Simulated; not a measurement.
## How well does each level of theory give the enthalpy of formation of rock-salt LiI?

Reference value: -1.400 eV/atom (measured, 298 K, copied from a table, unchecked, not corrected to a static lattice; as tabulated in Wang et al. (2021), doi:10.1038/s41598-021-94550-5).

What do LDA, PBE, PBEsol-D3(BJ), rVV10, r²SCAN-D4, r²SCAN+rVV10, HSE06, HSE06-D3(BJ), LC-ωPBE, PBE0, PBE0-D3(BJ), r²SCANh give, and how far is each from the reference?


```
level (code)            value (eV/atom)  difference (eV/atom)
----------------------  ---------------  --------------------
LDA                     -1.246                +0.154
PBE                     -1.202                +0.198
PBEsol-D3(BJ)           -1.244                +0.156
rVV10                   -1.236                +0.164
r²SCAN-D4               -1.372                +0.028
r²SCAN+rVV10            -1.365                +0.035
HSE06                   -1.330                +0.070
HSE06-D3(BJ)            -1.385                +0.015
LC-ωPBE                 -1.533                -0.133
PBE0                    -1.346                +0.054
PBE0-D3(BJ)             -1.397                +0.003
r²SCANh                 -1.404                -0.004
```

Once the reference is moved by up to 0.030 eV/atom (a margin picked here for doubts on the reference and the settings, and for temperature and zero-point motion) and values within 0.010 eV/atom count as equal, the nearest can be PBE0-D3(BJ) (+0.003 eV/atom), r²SCANh (-0.004 eV/atom), HSE06-D3(BJ) (+0.015 eV/atom), r²SCAN-D4 (+0.028 eV/atom) or r²SCAN+rVV10 (+0.035 eV/atom). By the same margin the farthest can be PBE (+0.198 eV/atom) or LC-ωPBE (-0.133 eV/atom). Within 0.1 eV/atom: r²SCAN-D4, r²SCAN+rVV10, HSE06, HSE06-D3(BJ), PBE0, PBE0-D3(BJ), r²SCANh.

The measured value isn't corrected to a static lattice, so vibrations enter the comparison.  Density-functional levels without +SOC have no spin–orbit coupling, which shifts binding energies of heavy elements. PBE: an element that serves as reference has a cell well above its measured volume. Each level is taken at its own relaxed cell. Cutoffs and k meshes differ between the levels. The program's density-functional and Hartree–Fock values are scalar-relativistic unless marked +SOC, with PAW data made under PBE.

Differences are worked out from the printed values.

The program is a code for electronic structure.
